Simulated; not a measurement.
P, first-principles data

P:
```cif
data_P8
_chemical_formula_sum 'P8'
_space_group_name_H-M_alt 'Cmce'
_space_group_IT_number 64
_space_group_name_Hall '-C 2ac 2'
_cell_length_a 3.29775
_cell_length_b 10.68764
_cell_length_c 4.47279
_cell_angle_alpha 90.000
_cell_angle_beta 90.000
_cell_angle_gamma 90.000
loop_
_atom_site_label
_atom_site_type_symbol
_atom_site_symmetry_multiplicity
_atom_site_Wyckoff_symbol
_atom_site_fract_x
_atom_site_fract_y
_atom_site_fract_z
_atom_site_occupancy
P1 P 8 f 0.00000 0.40122 0.41435 1
```
(The calculation used a cell of 4 atoms; values per cell refer to that cell.)

Space group Cmce (No. 64), black phosphorus; conventional cell a = 3.2978 Å, b = 10.6876 Å, c = 4.4728 Å, α = β = γ = 90.00°.

Method: the unnamed program at the r²SCAN+D4 level (PAW). Geometry: relaxed at this level of theory. Other levels are named where they apply.

### Cell and energy

```yaml
volume_per_atom: 19.71 Å³
density: 2.61 g/cm³
```

### Electronic structure

```yaml
electronic_character: no gap, with almost no states at the Fermi level (zero-gap or semimetallic)
Density of states at the Fermi level: 0.00 states/eV per atom (mean over ±0.08 eV)
```

Measured values beside these (the calculation is for a static lattice, so differences also hold thermal and zero-point effects unless the basis says static lattice):

| quantity | measured | r²SCAN+D4 | basis and source |
|---|---|---|---|
| gap (eV) | 0.35 | 0.00 | temperature not stated; as given in arXiv:1807.05623 |
| V (Å³/atom) | 18.97 | 19.71 | temperature not stated; as given in S. Appalakondaiah, G. Vaitheeswaran, S. Lebègue et al., Physical Review B (2012), arXiv:1211.3512 |

The r²SCAN+D4 relaxation kept the symmetry of its start.

Potentials: the later of the program's two PAW sets.
